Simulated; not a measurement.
1T (CdI2-type) ZrSe₂, treated with r²SCAN+rVV10 (PAW).

Numerical settings: plane-wave cutoff 560 eV, 12×12×6 k mesh (along the axes of the cell as run), Fermi–Dirac smearing 0.01 eV, scalar-relativistic PAW data made under PBE.

Cell (relaxed at this level):

```
CELL_PARAMETERS angstrom
      1.89413    -3.28073     0.00000
      1.89413     3.28073     0.00000
      0.00000     0.00000     6.18352
ATOMIC_POSITIONS crystal
  Zr 0.00000 0.00000 0.00000
  Se 0.33333 0.66667 0.25368
  Se 0.66667 0.33333 0.74632
```

### Question
Predict the bulk modulus B0, band gap and smallest direct gap on the k points sampled.

### Answer

bulk modulus B0: 28.5 GPa
band gap: 0.60 eV
smallest direct gap on the k points sampled: 1.34 eV

Measured, for comparison: band gap 1.18 eV (temperature not stated, not corrected to a static lattice, fundamental, indirect, our sources range from 0.90 to 1.20; as tabulated in Rybak et al. (2022), arXiv:2210.12074).

Note: the bulk modulus comes from volumes at which shape and atoms were relaxed.

Spin–orbit coupling is not included.

Computed values are for the static lattice.
